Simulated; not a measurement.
Results of PBE0 (PAW) for chalcopyrite AgGaSe2.

Numerical settings: plane-wave cutoff 460 eV, 6×6×6 k mesh, Fermi–Dirac smearing 0.01 eV, no spin polarisation, scalar-relativistic PAW data made under PBE.

Cell (measured lattice):

```cif
data_Ag4Ga4Se8
_chemical_formula_sum 'Ga4 Ag4 Se8'
_space_group_name_H-M_alt 'I-42d'
_space_group_IT_number 122
_space_group_name_Hall 'I -4 2bw'
_cell_length_a 5.99210
_cell_length_b 5.99210
_cell_length_c 10.88300
_cell_angle_alpha 90.000
_cell_angle_beta 90.000
_cell_angle_gamma 90.000
loop_
_atom_site_label
_atom_site_type_symbol
_atom_site_symmetry_multiplicity
_atom_site_Wyckoff_symbol
_atom_site_fract_x
_atom_site_fract_y
_atom_site_fract_z
_atom_site_occupancy
Ga1 Ga 4 b 0.00000 0.00000 0.50000 1
Ag1 Ag 4 a 0.00000 0.00000 0.00000 1
Se1 Se 8 d 0.28830 0.25000 0.12500 1
```
(The calculation used a cell of 8 atoms; values per cell refer to that cell.)

Give the computed band gap.


* **band gap**: 2.18 eV (on the SCF k mesh)

Measured, for comparison: band gap 1.83 eV (temperature not stated, not corrected to a static lattice, direct or pseudo-direct at Γ; as tabulated in Ghosh et al. (2024), arXiv:2401.16805).

Note: cell and atoms aren't relaxed at this level (largest force component 0.32 eV/Å, pressure 1.9 GPa).

Spin–orbit coupling is not included.

Computed values are for the static lattice.

The program is a quantum-chemistry and plane-wave code.
